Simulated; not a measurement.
# CH4N (quartet): correlated methods under varied settings at distance C1–H5 along a hydrogen transfer = 1.298 Å

Aim: run CH4N (quartet) at one geometry under a spread of methods and options, and see what each costs and gives.

Method: the settings change from run to run; program: unnamed code, Gaussian basis.

7 further runs of the same task are left out: 1 for a mislabelled method, 5 that didn't finish, 1 set aside as unsound or not needed.

### Step 1. The system

The geometry derives from fragments relaxed apart (PBE0/def2-TZVP) and kept rigid, so it is no stationary point. A hydrogen atom is moved between rigid fragments.

6 atoms, charge 0, spin multiplicity 4.

Atoms are counted from 1 here; the program's logs count them from 0.

Bond lengths: C1–H2 1.090 Å, C1–H3 1.090 Å, C1–H4 1.090 Å, C1–H5 1.298 Å, H5–N6 1.123 Å. Angles: H2–C1–H3 109.5°, H2–C1–H4 109.5°, H2–C1–H5 109.5°, H3–C1–H4 109.5°, H3–C1–H5 109.5°, H4–C1–H5 109.5°, C1–H5–N6 180.0°.

### Step 2. MRCISD+Q(5,5)/STO-3G

in.yaml

```yaml
crystal:
  periodic: [false, false, false]
  atoms:
    - {symbol: C, position_ang: [-1.135481, 0.000000, 0.000000]}
    - {symbol: H, position_ang: [-1.498687, 1.027301, 0.000000]}
    - {symbol: H, position_ang: [-1.498687, -0.513650, 0.889668]}
    - {symbol: H, position_ang: [-1.498687, -0.513650, -0.889669]}
    - {symbol: H, position_ang: [0.162519, 0.000000, 0.000000]}
    - {symbol: N, position_ang: [1.285519, 0.000000, 0.000000]}
basis:
  gaussian: {orbitals: STO-3G}
magnetization: {spin_polarized: false, initial_magnetization: 3}
correlation: {method: fic_mrcisd_q, electrons: valence, active_space: {window: {electrons: 5, orbitals: 5}}}
scf: {lower_state_search: off}
```

Command:

```bash
> dft run in.yaml --threads 1 --pin off --events-out ev --progress --plain --max-ram 2393MiB
```

Output:

```text
Functional definition: HF
  name "HF"
  cite "Fock, Z. Phys. 61, 126 (1930) doi:10.1007/BF01340294"
  parent pbe
  exchange = exact_x
  correlation = 0
these checks for a lower state are left out or cut short: stability, starts, cluster_reference, orbital_swaps, neighbouring_geometries, increment
183 factors; integrals over basis functions are off by at most 1.3e-5 eV
mean field evaluation 1: about -2539.1295 eV, gradient 6.7e0 eV
mean field evaluation 2: about -2539.1972 eV, gradient 6.7e0 eV
mean field evaluation 4: about -2539.5553 eV, gradient 9.7e-1 eV
mean field evaluation 8: about -2539.5851 eV, gradient 6.1e-2 eV
mean field -2539.58513865 eV, -93.3280324526 hartree, gradient 5.7e-7 eV, S^2 3.750000; 0 other end points of the search recorded, 0 dependent functions left out
reference -2539.58513865 eV, -93.3280324526 hartree; 10, 7 occupied and 4, 7 virtual orbitals, 183 factors
state -2540.39436787 eV, -93.3577710781 hartree
contracted CI cycle   1: correlation 0.00000000 eV, 0.0000000000 hartree, residual 9.83e0 eV
contracted CI cycle   2: correlation -1.79629787 eV, -0.0660127290 hartree, residual 1.91e0 eV
contracted CI cycle   3: correlation -1.86899479 eV, -0.0686842916 hartree, residual 3.06e-1 eV
contracted CI cycle   4: correlation -1.87104097 eV, -0.0687594874 hartree, residual 7.41e-2 eV
contracted CI cycle   5: correlation -1.87115206 eV, -0.0687635698 hartree, residual 1.83e-2 eV
contracted CI cycle   6: correlation -1.87115855 eV, -0.0687638085 hartree, residual 4.18e-3 eV
contracted CI cycle   7: correlation -1.87115895 eV, -0.0687638232 hartree, residual 1.68e-3 eV
state -2540.39436787 eV, -93.3577710781 hartree; corrected -2542.33842837 eV, -93.4292139836 hartree
Total energy: -2542.33842837 eV, -93.4292139836 hartree
Checks for a lower state left out: stability, starts, cluster_reference, orbital_swaps, neighbouring_geometries, increment
```

It took 0.4 s on 1 thread of Arm Neoverse V2, shared host.

From the report: 17 determinants; active occupations 1.97, 1.00, 1.00, 1.00, 0.03.

### Step 3. HF/def2-SVP

Changes to in.yaml since step 2:

```diff
@@ -10,5 +10,6 @@
 basis:
-  gaussian: {orbitals: STO-3G}
+  gaussian: {orbitals: def2-SVP, point_charges: [{charge: -1.00, position_ang: [5.680, 0.161, -0.249]}]}
 magnetization: {spin_polarized: false, initial_magnetization: 3}
-correlation: {method: fic_mrcisd_q, electrons: valence, active_space: {window: {electrons: 5, orbitals: 5}}}
-scf: {lower_state_search: off}
+hamiltonian: {xc: hf}
+accuracy: high
+output: {orbitals: {seedname: orbitals}}
```

The command is unchanged.

Output:

```text
Functional definition: HF
  name "HF"
  cite "Fock, Z. Phys. 61, 126 (1930) doi:10.1007/BF01340294"
  parent pbe
  exchange = exact_x
  correlation = 0
1087 factors; integrals over basis functions are off by at most 3.4e-9 eV
mean field evaluation 1: about -2567.1628 eV, gradient 1.9e1 eV
mean field evaluation 2: about -2567.1915 eV, gradient 1.9e1 eV
mean field evaluation 4: about -2568.6571 eV, gradient 2.5e0 eV
mean field evaluation 8: about -2568.7051 eV, gradient 3.4e-1 eV
mean field evaluation 16: about -2568.7091 eV, gradient 3.6e-6 eV
mean field -2568.70914948 eV, -94.3983201098 hartree, gradient 9.7e-8 eV, S^2 3.750000; 0 other end points of the search recorded, 0 dependent functions left out
reference -2568.70914948 eV, -94.3983201098 hartree; 10, 7 occupied and 38, 41 virtual orbitals, 1087 factors
Total energy: -2568.70914948 eV, -94.3983201098 hartree
```

Wall time 0.45 s (1 thread of Arm Neoverse V2, shared host).

### Step 4. CCSDT(Q)/B/STO-3G

Changes to in.yaml since step 3:

```diff
@@ -10,6 +10,5 @@
 basis:
-  gaussian: {orbitals: def2-SVP, point_charges: [{charge: -1.00, position_ang: [5.680, 0.161, -0.249]}]}
+  gaussian: {orbitals: STO-3G}
 magnetization: {spin_polarized: false, initial_magnetization: 3}
-hamiltonian: {xc: hf}
-accuracy: high
-output: {orbitals: {seedname: orbitals}}
+hamiltonian: {xc: {name: B3LYP}}
+correlation: {method: ccsdt_q_b, electrons: all}
```

Same command.

Output, shortened:

```text
Functional definition: B3LYP
  name "B3LYP"
  cite "Stephens, Devlin, Chabalowski & Frisch, J. Phys. Chem. 98, 11623 (1994) doi:10.1021/j100096a001"
  cite "Becke, Phys. Rev. A 38, 3098 (1988) doi:10.1103/PhysRevA.38.3098"
  cite "Lee, Yang & Parr, Phys. Rev. B 37, 785 (1988) doi:10.1103/PhysRevB.37.785"
  cite "Vosko, Wilk & Nusair, Can. J. Phys. 58, 1200 (1980) doi:10.1139/p80-159"
[...]
222 factors; integrals over basis functions are off by at most 2.6e-8 eV
[...]
mean field -2554.08159930 eV, -93.8607675557 hartree, gradient 5.9e-6 eV, S^2 3.750000; 0 other end points of the search recorded, 0 dependent functions left out
[...]
reference -2539.49900754 eV, -93.3248671928 hartree; 10, 7 occupied and 4, 7 virtual orbitals, 222 factors
second order -1.84432436 eV of doubles, -0.23746913 eV of singles
cycle   1  -2.56986937 eV  change   -4.8e-1 eV  update   5.1e-2
[...]
cycle  12  -2.84275402 eV  change    5.8e-7 eV  update   1.1e-6
perturbative correction -0.00158309 eV, -0.0000581774 hartree
Total energy: -2542.34334464 eV, -93.4293946534 hartree
```

Wall time 4 s (1 thread of Arm Neoverse V2, shared host).

From the report: correlation -2.8443 eV; T1 0.017; largest double amplitude 0.09. The orbitals are Kohn-Sham ones, so correlation energy and T1 don't compare with those on Hartree-Fock orbitals.

### Step 5. MP2 on ROHF/cc-pVDZ

Changes to in.yaml since step 4:

```diff
@@ -10,5 +10,5 @@
 basis:
-  gaussian: {orbitals: STO-3G}
+  gaussian: {orbitals: cc-pVDZ}
 magnetization: {spin_polarized: false, initial_magnetization: 3}
-hamiltonian: {xc: {name: B3LYP}}
-correlation: {method: ccsdt_q_b, electrons: all}
+hamiltonian: {pseudopotentials: {relativity: none}}
+correlation: {method: mp2, electrons: outside_noble_gas}
```

The command is unchanged.

Output:

```text
Functional definition: HF
  name "HF"
  cite "Fock, Z. Phys. 61, 126 (1930) doi:10.1007/BF01340294"
  parent pbe
  exchange = exact_x
  correlation = 0
439 factors; integrals over basis functions are off by at most 1.5e-3 eV
mean field evaluation 1: about -2569.7199 eV, gradient 1.8e1 eV
mean field evaluation 2: about -2569.7541 eV, gradient 1.8e1 eV
mean field evaluation 4: about -2571.0822 eV, gradient 2.3e0 eV
mean field evaluation 8: about -2571.1199 eV, gradient 1.8e-1 eV
mean field evaluation 16: about -2571.1208 eV, gradient 4.7e-6 eV
mean field -2571.12081993 eV, -94.4869473641 hartree, gradient 4.7e-6 eV, S^2 3.750000; 0 other end points of the search recorded, 0 dependent functions left out
2 core orbitals not correlated: weight in the atoms' cores, before any rotation towards them, 1.000 or more for the frozen orbitals, at most 0.000 for the correlated occupied ones
reference -2571.12081993 eV, -94.4869473641 hartree; 8, 5 occupied and 38, 41 virtual orbitals, 439 factors
second order -7.05403940 eV of doubles, -0.23274723 eV of singles
Total energy: -2578.40760656 eV, -94.7547318335 hartree
```

Run time: 0.33 s. Hardware: 1 thread of Arm Neoverse V2, shared host.

### Step 6. CCSD/cc-pVDZ

Changes to in.yaml since step 5:

```diff
@@ -11,4 +11,5 @@
   gaussian: {orbitals: cc-pVDZ}
-magnetization: {spin_polarized: false, initial_magnetization: 3}
-hamiltonian: {pseudopotentials: {relativity: none}}
-correlation: {method: mp2, electrons: outside_noble_gas}
+magnetization: {spin_polarized: true, initial_magnetization: 3}
+hamiltonian: {xc: {name: PBE}}
+correlation: {method: ccsd, electrons: outside_noble_gas}
+scf: {omitted_lower_state_checks: [cluster_reference]}
```

Same command.

Output, shortened:

```text
Functional definition: PBE
  name "PBE"
  cite "Perdew, Burke & Ernzerhof, Phys. Rev. Lett. 77, 3865 (1996) doi:10.1103/PhysRevLett.77.3865"
  parent pbe
[...]
439 factors; integrals over basis functions are off by at most 1.5e-3 eV
[...]
mean field -2582.97585157 eV, -94.9226117412 hartree, gradient 2.3e-6 eV, S^2 3.755164; 0 other end points of the search recorded, 0 dependent functions left out
2 core orbitals not correlated: weight in the atoms' cores, before any rotation towards them, 1.000 or more for the frozen orbitals, at most 0.000 for the correlated occupied ones
reference -2571.07276686 eV, -94.4851814463 hartree; 8, 5 occupied and 38, 41 virtual orbitals, 439 factors
second order -7.16259459 eV of doubles, -0.29217037 eV of singles
cycle   1  -8.02325432 eV  change   -5.7e-1 eV  update   5.6e-2
[...]
cycle   9  -8.27796398 eV  change    9.5e-6 eV  update   1.3e-5
Total energy: -2579.35073084 eV, -94.7893910116 hartree
Checks for a lower state left out: cluster_reference
```

It took 1.8 s on 1 thread of Arm Neoverse V2, shared host.

From the report: ⟨S²⟩ of the determinant 3.755 (pure quartet: 3.75); correlation -8.2780 eV; T1 0.015; largest double amplitude 0.05. The orbitals are Kohn-Sham ones, so correlation energy and T1 don't compare with those on Hartree-Fock orbitals.

### Step 7. CCSD on ROHF/STO-3G

Changes to in.yaml since step 6:

```diff
@@ -10,6 +10,4 @@
 basis:
-  gaussian: {orbitals: cc-pVDZ}
-magnetization: {spin_polarized: true, initial_magnetization: 3}
-hamiltonian: {xc: {name: PBE}}
-correlation: {method: ccsd, electrons: outside_noble_gas}
-scf: {omitted_lower_state_checks: [cluster_reference]}
+  gaussian: {orbitals: STO-3G, point_charges: [{charge: 0.50, position_ang: [4.238, 0.895, 0.825]}]}
+magnetization: {spin_polarized: false, initial_magnetization: 3}
+correlation: {method: ccsd, electrons: valence}
```

Launched as before.

Output, shortened:

```text
Functional definition: HF
  name "HF"
  cite "Fock, Z. Phys. 61, 126 (1930) doi:10.1007/BF01340294"
  parent pbe
[...]
183 factors; integrals over basis functions are off by at most 1.3e-5 eV
[...]
mean field -2539.65903600 eV, -93.3307481301 hartree, gradient 1.7e-6 eV, S^2 3.750000; 0 other end points of the search recorded, 0 dependent functions left out
2 core orbitals not correlated: weight in the atoms' cores, before any rotation towards them, 1.000 or more for the frozen orbitals, at most 0.000 for the correlated occupied ones
reference -2539.65903600 eV, -93.3307481301 hartree; 8, 5 occupied and 4, 7 virtual orbitals, 183 factors
second order -1.79594573 eV of doubles, -0.19089459 eV of singles
cycle   1  -2.47963487 eV  change   -4.8e-1 eV  update   5.0e-2
[...]
cycle   9  -2.73641154 eV  change    3.6e-6 eV  update   8.9e-6
Total energy: -2542.39544754 eV, -93.4313093995 hartree
```

It took 0.12 s on 1 thread of Arm Neoverse V2, shared host.

From the report: correlation -2.7364 eV; T1 0.018; largest double amplitude 0.09.

### Step 8. BCCD(T) on ROHF/def2-SVP

Changes to in.yaml since step 7:

```diff
@@ -10,4 +10,5 @@
 basis:
-  gaussian: {orbitals: STO-3G, point_charges: [{charge: 0.50, position_ang: [4.238, 0.895, 0.825]}]}
+  gaussian: {orbitals: def2-SVP}
 magnetization: {spin_polarized: false, initial_magnetization: 3}
-correlation: {method: ccsd, electrons: valence}
+correlation: {method: bccd_t, electrons: outside_noble_gas}
+output: {forces: true}
```

The command is unchanged.

Output, shortened:

```text
Functional definition: HF
  name "HF"
  cite "Fock, Z. Phys. 61, 126 (1930) doi:10.1007/BF01340294"
  parent pbe
[...]
501 factors; integrals over basis functions are off by at most 1.2e-3 eV
[...]
mean field -2568.81518481 eV, -94.4022168362 hartree, gradient 4.9e-6 eV, S^2 3.750000; 0 other end points of the search recorded, 0 dependent functions left out
[...]
2 core orbitals not correlated: weight in the atoms' cores, before any rotation towards them, 1.000 or more for the frozen orbitals, at most 0.000 for the correlated occupied ones
reference -2568.81518481 eV, -94.4022168362 hartree; 8, 5 occupied and 38, 41 virtual orbitals, 501 factors
second order -7.02833779 eV of doubles, -0.24111739 eV of singles
cycle   1  -7.99394604 eV  change   -7.2e-1 eV  update   5.4e-2
[...]
cycle  12  -8.22529202 eV  change   -2.2e-7 eV  update   7.8e-7
perturbative correction -0.17972868 eV, -0.0066049073 hartree
[...]
Total energy: -2577.22020551 eV, -94.7110956500 hartree
Atom 0 at    -1.135481     0.000000     0.000000 Å, force    -1.381072     0.000017    -0.000000 eV/Å
Atom 1 at    -1.498687     1.027301     0.000000 Å, force     0.172220     0.470371    -0.000000 eV/Å
Atom 2 at    -1.498687    -0.513650     0.889668 Å, force     0.172214    -0.235194     0.407366 eV/Å
Atom 3 at    -1.498687    -0.513650    -0.889669 Å, force     0.172214    -0.235194    -0.407366 eV/Å
Atom 4 at     0.162519     0.000000     0.000000 Å, force    -2.880557    -0.000000    -0.000000 eV/Å
Atom 5 at     1.285519     0.000000     0.000000 Å, force     3.744981     0.000000     0.000000 eV/Å
Dipole moment:    -0.211736    -0.000000     0.000000 e Å
```

Wall time 7 s (1 thread of Arm Neoverse V2, shared host); peak memory 0.26 GiB.

From the report: correlation -8.4050 eV; largest double amplitude 0.05.

### Step 9. BCCD(T) on UHF/cc-pVDZ

Changes to in.yaml since step 8:

```diff
@@ -10,5 +10,6 @@
 basis:
-  gaussian: {orbitals: def2-SVP}
-magnetization: {spin_polarized: false, initial_magnetization: 3}
+  gaussian: {orbitals: cc-pVDZ}
+magnetization: {spin_polarized: true, initial_magnetization: 3}
 correlation: {method: bccd_t, electrons: outside_noble_gas}
+accuracy: high
 output: {forces: true}
```

Launched as before.

Output, shortened:

```text
Functional definition: HF
  name "HF"
  cite "Fock, Z. Phys. 61, 126 (1930) doi:10.1007/BF01340294"
  parent pbe
[...]
1066 factors; integrals over basis functions are off by at most 3.3e-9 eV
[...]
mean field -2571.54151299 eV, -94.5024075491 hartree, gradient 2.4e-8 eV, S^2 3.785648; 0 other end points of the search recorded, 0 dependent functions left out
2 core orbitals not correlated: weight in the atoms' cores, before any rotation towards them, 1.000 or more for the frozen orbitals, at most 0.000 for the correlated occupied ones
reference -2571.54151299 eV, -94.5024075491 hartree; 8, 5 occupied and 38, 41 virtual orbitals, 1066 factors
second order -6.76532250 eV of doubles, -0.00000000 eV of singles
cycle   1  -7.57800721 eV  change   -8.1e-1 eV  update   6.0e-2
[...]
cycle  22  -7.86267635 eV  change   1.4e-10 eV  update  9.0e-10
perturbative correction -0.17832060 eV, -0.0065531611 hartree
[...]
Total energy: -2579.58250994 eV, -94.7979087366 hartree
Atom 0 at    -1.135481     0.000000     0.000000 Å, force    -1.205371     0.000017     0.000000 eV/Å
Atom 1 at    -1.498687     1.027301     0.000000 Å, force     0.117542     0.612081     0.000000 eV/Å
Atom 2 at    -1.498687    -0.513650     0.889668 Å, force     0.117536    -0.306049     0.530090 eV/Å
Atom 3 at    -1.498687    -0.513650    -0.889669 Å, force     0.117536    -0.306049    -0.530090 eV/Å
Atom 4 at     0.162519     0.000000     0.000000 Å, force    -3.018490    -0.000000    -0.000000 eV/Å
Atom 5 at     1.285519     0.000000     0.000000 Å, force     3.871246     0.000000     0.000000 eV/Å
Dipole moment:    -0.192175    -0.000000     0.000000 e Å
```

Wall time 20 s (1 thread of Arm Neoverse V2, shared host); peak memory 0.45 GiB.

From the report: ⟨S²⟩ of the determinant 3.786 (pure quartet: 3.75); correlation -8.0410 eV; largest double amplitude 0.05.

### Step 10. The runs in one table


```
                                      level         correlated  functions  energy (eV)  from UCCSDT(Q) (meV)    time
                       MRCISD+Q(5,5)/STO-3G            valence         14   -2542.3384                         0.4 s
        HF/def2-SVP (beside a point charge)                            48   -2568.7091                        0.45 s
      CCSDT(Q)/B/STO-3G (on B3LYP orbitals)                all         14   -2542.3433                           4 s
                        MP2 on ROHF/cc-pVDZ  outside noble gas         48   -2578.4076                        0.33 s
             CCSD/cc-pVDZ (on PBE orbitals)  outside noble gas         48   -2579.3507                 262.1   1.8 s
CCSD on ROHF/STO-3G (beside a point charge)            valence         14   -2542.3954                        0.12 s
                   BCCD(T) on ROHF/def2-SVP  outside noble gas         48   -2577.2202                           7 s
                     BCCD(T) on UHF/cc-pVDZ  outside noble gas         48   -2579.5825                  30.3    20 s
```

### Step 11. Summary of results

| quantity | value |
| --- | --- |
| runs | 8 |
| quickest | CCSD on ROHF/STO-3G (beside a point charge), 0.12 s |
| slowest | BCCD(T) on UHF/cc-pVDZ, 20 s |

Total energies in different bases, with other cores or another treatment of relativity can't be set against each other. BCCD(T) on UHF/cc-pVDZ took 163 times as long as CCSD on ROHF/STO-3G (beside a point charge); the jobs differ in more than the method. Among the correlated runs with a miss given, it spans +30 to +262 meV. Cores frozen from Kohn-Sham orbitals shift the total energy.
